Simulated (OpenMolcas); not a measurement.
# H2S (SMILES S), step by step

We compute a single-point energy (UHF/pcseg-0), then the energy (CASSCF(2,2)/pcseg-0), then a single-point energy (CASPT2(2,2)/pcseg-0), then a single-point energy (SC-NEVPT2(2,2)/pcseg-0), then the energy (MRCI(2,2)/pcseg-0) of H2S. 

The results are computed with OpenMolcas 26.06.

**What is known from experiment.**

For the gas, Raman spectroscopy puts the symmetric stretch ν₁ at 2602 cm⁻¹ at room temperature, in a natural fluid inclusion that also holds CH₄, CO₂ and N₂ [3]. Infrared absorption of H₂S diluted in SF₆ has its characteristic peak at 2625 cm⁻¹ [2]. The first is assigned to ν₁ but lies roughly 10 cm⁻¹ below the value of the isolated molecule, as expected for a dense gas mixture. The second is a maximum within the rotational structure, not a band origin, and does not separate the symmetric from the antisymmetric stretch.

In ice at 10 K, H₂S formed from SO₂ and H atoms absorbs at 2559 cm⁻¹ [1]. A small band at 1860 cm⁻¹ in the deuterium experiment is assigned to the D–S stretch of solid D₂S [1]. Both belong to molecules with neighbours, which lower the stretching frequency, so the gas values suit a free-molecule calculation better. Harmonic S–H frequencies should be expected roughly 4% above the measured fundamentals.

Photofragment excitation of jet-cooled H₂S in argon gives a single rovibronic line, 0₀₀–1₁₀ (upper–lower), at 71877.7 cm⁻¹, and a feature dominated by 1₁₀–0₀₀ at 71916.5 cm⁻¹ [4]. The rotationless band origin lies between them. These lines test energy differences between specific levels, not a vertical excitation energy.

Sources

[1] "Chemical pathways of SO2 with hydrogen atoms on interstellar ice analogues" (2024, arXiv:2411.09129)
[2] "Electrochemical and Infrared Absorption Spectroscopy Detection of SF6 Decomposition Products" (2017, doi:10.3390/s17112627)
[3] "Phase transitions in natural C-O-H-N-S fluid inclusions - implications for gas mixtures and the behavior of solid H2S at low temperatures" (2021, doi:10.1038/s41467-021-27269-6)
[4] "Rotational and nuclear-spin level dependent photodissociation dynamics of H2S" (2021, doi:10.1038/s41467-021-24782-6)

The runs below aren't set against these values.

**1. The system as given**

The species is H2S (3 atoms), meant as a singlet with charge 0. SMILES: `S`. The S1–H2 distance was set to 3.353 Å, away from the relaxed value. At this shape a bond of the SMILES string is far longer than usual.

Bond lengths: S1–H3 1.341 Å.

**2. A single-point energy at UHF/pcseg-0 (run 1)**

Contents of step1.input:

```
* H2S Hartree-Fock

&GATEWAY
  BasLib=$CurrDir
  Coord
  3
  angstrom
  S        1.091911      -2.198084       0.366152
  H        0.097900       0.997700       0.162400
  H        0.003011      -2.634584      -0.284048
  Basis=pcseg-0
  Group=NoSym

&SEWARD

&SCF
  UHF
  Scramble=0.25
  PrOrbitals=1 1
```

The basis set pcseg-0 is read from a file made from the Basis Set Exchange's data (not shown).

Command:

```
export MOLCAS_MEM=1860
pymolcas step1.input > step1.log
```

Log:

```text
--- Start Module: gateway ---
[...]
--- Stop Module: gateway /rc=_RC_ALL_IS_WELL_ ---
--- Start Module: seward ---
[...]
      Basis functions           17
--- Stop Module: seward /rc=_RC_ALL_IS_WELL_ ---
--- Start Module: scf ---
[...]
       Convergence after  34 Iterations
[...]
::    Total SCF energy                               -398.0696274319
[...]
      Total spin, S                                     0.6147459072
[...]
      Total electronic charge=   18.000000
      Total            charge=   -0.000000
[...]
      Dipole Moment (debye):
      Origin of the operator (angstrom)=    1.0301   -2.1163    0.3408
                   X= -1.2633E+00               Y= -5.2128E-01               Z= -7.5594E-01           Total=  1.5618E+00
      Quadrupole Moment (debye*angstrom):
[...]
--- Stop Module: scf /rc=_RC_ALL_IS_WELL_ ---
[...]
```

Run time: 2.2 s. Hardware: 1 thread of Arm Neoverse V1, shared host; peak memory 0.37 GiB.

**3. The energy at CASSCF(2,2)/pcseg-0 (run 2)**

Contents of step2.inp:

```
>>> EXPORT MOLCAS_PRINT=2
&GATEWAY
BasLib=$CurrDir
Coord
3
angstrom
S        1.091911      -2.198084       0.366152
H        0.097900       0.997700       0.162400
H        0.003011      -2.634584      -0.284048
Basis=pcseg-0
Group=NoSym
&SEWARD
&RASSCF
FileOrb=$CurrDir/step1.UnaOrb
Spin=1
Nactel=2 0 0
Inactive=8
Ras2=2
OrbListing=Nothing
```

The basis set pcseg-0 is read from a file made from the Basis Set Exchange's data (not shown).

Command:

```
export MOLCAS_MEM=1860
pymolcas step2.inp > step2.log
```

Log:

```text
--- Start Module: gateway ---
[...]
--- Stop Module: gateway /rc=_RC_ALL_IS_WELL_ ---
--- Start Module: seward ---
[...]
      Basis functions           17
--- Stop Module: seward /rc=_RC_ALL_IS_WELL_ ---
--- Start Module: rasscf ---
[...]
      Number of active orbitals                  2
[...]
      Spin quantum number                      0.0
[...]
      Active orbitals                            2
[...]
      Number of CSFs                             3
[...]
      Number of root(s) required                 1
[...]
      Convergence after  7 iterations
[...]
      printout of CI-coefficients larger than  0.05 for root  1
      energy=    -398.070425
      conf/sym  11     Coeff  Weight
             1  20  -0.77473 0.60021
             3  02   0.63229 0.39979
      Natural orbitals and occupation numbers for root  1
      sym 1:   1.200428   0.799572
      ************************************************************************************************************************
      *                                                    Final results                                                     *
[...]
::    RASSCF root number  1 Total energy:   -398.07042486
[...]
      Total electronic charge=   18.000000
      Total            charge=   -0.000000
[...]
      Dipole Moment (debye):
      Origin of the operator (angstrom)=    1.0301   -2.1163    0.3408
                   X= -1.2585E+00               Y= -5.2807E-01               Z= -7.5404E-01           Total=  1.5593E+00
      Quadrupole Moment (debye*angstrom):
[...]
--- Stop Module: rasscf /rc=_RC_ALL_IS_WELL_ ---
[...]
```

Run time: 1.7 s. Hardware: 1 thread of Arm Neoverse V1, shared host; peak memory 0.37 GiB.

**4. A single-point energy at CASPT2(2,2)/pcseg-0 (run 3)**

Contents of step3.input:

```
&GATEWAY
 BasLib
 $CurrDir
 Coord
 3
 angstrom
 S        1.091911      -2.198084       0.366152
 H        0.097900       0.997700       0.162400
 H        0.003011      -2.634584      -0.284048
 Basis
 pcseg-0
 Group
 NoSym

&SEWARD

&RASSCF
 FileOrb
 $CurrDir/step2.RasOrb
 Spin
 1
 Nactel
 2 0 0
 Inactive
 8
 Ras2
 2
 OrbListing
 Nothing

&CASPT2
 Imaginary
 0.1
 Frozen
 5
```

The basis set pcseg-0 is read from a file made from the Basis Set Exchange's data (not shown).

Command:

```
export MOLCAS_MEM=1860
pymolcas step3.input > step3.log
```

Log:

```text
--- Start Module: gateway ---
[...]
--- Stop Module: gateway /rc=_RC_ALL_IS_WELL_ ---
[...]
      Basis functions           17
[...]
--- Start Module: rasscf ---
[...]
      Number of active orbitals                  2
[...]
      Spin quantum number                      0.0
[...]
      Active orbitals                            2
[...]
      Number of CSFs                             3
[...]
      Number of root(s) required                 1
[...]
      Convergence after  4 iterations
[...]
      printout of CI-coefficients larger than  0.05 for root  1
      energy=    -398.070425
      conf/sym  11     Coeff  Weight
             1  20  -0.77474 0.60021
             3  02   0.63229 0.39979
      Natural orbitals and occupation numbers for root  1
      sym 1:   1.200430   0.799570
      ************************************************************************************************************************
      *                                                    Final results                                                     *
[...]
::    RASSCF root number  1 Total energy:   -398.07042486
[...]
      Total electronic charge=   18.000000
      Total            charge=   -0.000000
[...]
      Dipole Moment (debye):
      Origin of the operator (angstrom)=    1.0301   -2.1163    0.3408
                   X= -1.2585E+00               Y= -5.2808E-01               Z= -7.5403E-01           Total=  1.5592E+00
      Quadrupole Moment (debye*angstrom):
[...]
--- Stop Module: rasscf /rc=_RC_ALL_IS_WELL_ ---
--- Start Module: caspt2 ---
[...]
      E2 (Variational):          -0.0418719044
      Total energy:            -398.1122967665
[...]
      Reference weight:           0.98309
[...]
::    CASPT2 Root  1     Total energy:   -398.11229677
[...]
--- Stop Module: caspt2 /rc=_RC_ALL_IS_WELL_ ---
[...]
```

Run time: 1.6 s. Hardware: 1 thread of Arm Neoverse V1, shared host; peak memory 0.37 GiB.

**5. The energy at SC-NEVPT2(2,2)/pcseg-0 (run 4)**

Contents of step4.input:

```
* H2S NEVPT2
>>> EXPORT MOLCAS_PRINT=2

&gateway
 baslib=$CurrDir
 coord
 3
 angstrom
 S        1.091911      -2.198084       0.366152
 H        0.097900       0.997700       0.162400
 H        0.003011      -2.634584      -0.284048
 basis=pcseg-0
 group=NoSym

&seward

&rasscf
 fileorb=$CurrDir/step2.RasOrb
 spin=1
 nactel=2 0 0
 inactive=8
 ras2=2
 orblisting=Nothing

&caspt2
 sc-nevpt2
 frozen=5
```

The basis set pcseg-0 is read from a file made from the Basis Set Exchange's data (not shown).

Command:

```
export MOLCAS_MEM=1860
pymolcas step4.input > step4.log
```

Log:

```text
--- Start Module: gateway ---
[...]
--- Stop Module: gateway /rc=_RC_ALL_IS_WELL_ ---
[...]
      Basis functions           17
[...]
--- Start Module: rasscf ---
[...]
      Number of active orbitals                  2
[...]
      Spin quantum number                      0.0
[...]
      Active orbitals                            2
[...]
      Number of CSFs                             3
[...]
      Number of root(s) required                 1
[...]
      Convergence after  4 iterations
[...]
      printout of CI-coefficients larger than  0.05 for root  1
      energy=    -398.070425
      conf/sym  11     Coeff  Weight
             1  20  -0.77474 0.60021
             3  02   0.63229 0.39979
      Natural orbitals and occupation numbers for root  1
      sym 1:   1.200430   0.799570
      ************************************************************************************************************************
      *                                                    Final results                                                     *
[...]
::    RASSCF root number  1 Total energy:   -398.07042486
[...]
      Total electronic charge=   18.000000
      Total            charge=   -0.000000
[...]
      Dipole Moment (debye):
      Origin of the operator (angstrom)=    1.0301   -2.1163    0.3408
                   X= -1.2585E+00               Y= -5.2808E-01               Z= -7.5403E-01           Total=  1.5592E+00
      Quadrupole Moment (debye*angstrom):
[...]
--- Stop Module: rasscf /rc=_RC_ALL_IS_WELL_ ---
--- Start Module: caspt2 ---
[...]
      E2 (Variational):          -0.0416265194
[...]
      E2 (Variational):          -0.0416190631
      Total energy:            -398.1120439252
[...]
      Reference weight:           0.98319
[...]
::    SC-NEVPT2 Root  1     Total energy:   -398.11204393
[...]
--- Stop Module: caspt2 /rc=_RC_ALL_IS_WELL_ ---
[...]
```

It took 1.7 s on 1 thread of Arm Neoverse V1, shared host; peak memory 0.37 GiB.

**6. The energy at MRCI(2,2)/pcseg-0 (run 5)**

Contents of step5.input:

```
* H2S MRCI

&gateway
 baslib=$CurrDir
 coord
 3
 angstrom
 S        1.091911      -2.198084       0.366152
 H        0.097900       0.997700       0.162400
 H        0.003011      -2.634584      -0.284048
 basis=pcseg-0
 group=NoSym

&seward

&rasscf
 fileorb=$CurrDir/step2.RasOrb
 spin=1
 nactel=2 0 0
 inactive=8
 ras2=2
 orblisting=Nothing

&motra
 lumorb
 frozen=5

&guga
 electrons=8
 spin=1
 inactive=3
 active=2
 ciall=1

&mrci
 sdci
```

The basis set pcseg-0 is read from a file made from the Basis Set Exchange's data (not shown).

Command:

```
export MOLCAS_MEM=1860
pymolcas step5.input > step5.log
```

Log:

```text
--- Start Module: gateway ---
[...]
--- Stop Module: gateway /rc=_RC_ALL_IS_WELL_ ---
[...]
      Basis functions           17
[...]
      Number of active orbitals                  2
[...]
      Spin quantum number                      0.0
[...]
      Active orbitals                            2
[...]
      Number of CSFs                             3
[...]
      Number of root(s) required                 1
[...]
      Convergence after  4 iterations
[...]
      printout of CI-coefficients larger than  0.05 for root  1
      energy=    -398.070425
      conf/sym  11     Coeff  Weight
             1  20  -0.77474 0.60021
             3  02   0.63229 0.39979
      Natural orbitals and occupation numbers for root  1
      sym 1:   1.200430   0.799570
      ************************************************************************************************************************
      *                                                    Final results                                                     *
[...]
::    RASSCF root number  1 Total energy:   -398.07042486
[...]
      Dipole Moment (debye):
      Origin of the operator (angstrom)=    1.0301   -2.1163    0.3408
                   X= -1.2585E+00               Y= -5.2808E-01               Z= -7.5403E-01           Total=  1.5592E+00
      Quadrupole Moment (debye*angstrom):
[...]
--- Start Module: guga ---
[...]
--- Stop Module: guga /rc=_RC_ALL_IS_WELL_ ---
[...]
       (But an ACPF correction will be computed)
       USE THE DEFAULT ACPF G-VALUE GFAC=  0.25000000000000000
[...]
                      CI ENERGY:  -398.12196292
[...]
                ACPF CORRECTION:    -0.00109045
[...]
      Total electronic charge=   18.000000
      Total            charge=   -0.000000
[...]
     ACPF CORRECTION:     -0.00109045
[...]
  CI State   1     Total energy:   -398.12196292     QDav:     -0.00146426     QACPF:     -0.00109045
[...]
```

Run time: 1.7 s. Hardware: 1 thread of Arm Neoverse V1, shared host; peak memory 0.37 GiB.

**7. Results**

| quantity | value |
| --- | --- |
| run 1, UHF/pcseg-0: total energy | -398.06963 Eh |
| run 1, UHF/pcseg-0: dipole moment | 1.56 D |
| run 1, UHF/pcseg-0: HOMO energy | -10.30 eV |
| run 1, UHF/pcseg-0: LUMO energy | 0.30 eV |
| run 1, UHF/pcseg-0: HOMO–LUMO gap | 10.60 eV |
| run 1, UHF/pcseg-0: ⟨S²⟩ | 0.993 |
| run 2, CASSCF(2,2)/pcseg-0: total energy | -398.07042 Eh |
| run 2, CASSCF(2,2)/pcseg-0: dipole moment (CASSCF density) | 1.56 D |
| run 3, CASPT2(2,2)/pcseg-0: total energy | -398.11230 Eh |
| run 3, CASPT2(2,2)/pcseg-0: dipole moment (CASSCF density) | 1.56 D |
| run 4, SC-NEVPT2(2,2)/pcseg-0: total energy | -398.11204 Eh |
| run 4, SC-NEVPT2(2,2)/pcseg-0: dipole moment (CASSCF density) | 1.56 D |
| run 5, MRCI(2,2)/pcseg-0: total energy | -398.12196 Eh |
| run 5, MRCI(2,2)/pcseg-0: dipole moment (CASSCF density) | 1.56 D |

⟨S²⟩ (run 1, UHF/pcseg-0) is 0.99 where a pure singlet has 0.00: the reference is spin-contaminated. Mulliken charges (run 2, CASSCF(2,2)/pcseg-0) run from -0.13 on S1 to +0.13 on H3; they depend strongly on the basis. Mulliken charges (run 3, CASPT2(2,2)/pcseg-0) of the CASSCF density run from -0.13 on S1 to +0.13 on H3; they depend strongly on the basis. Mulliken charges (run 5, MRCI(2,2)/pcseg-0) of the CASSCF density run from -0.13 on S1 to +0.13 on H3; they depend strongly on the basis.
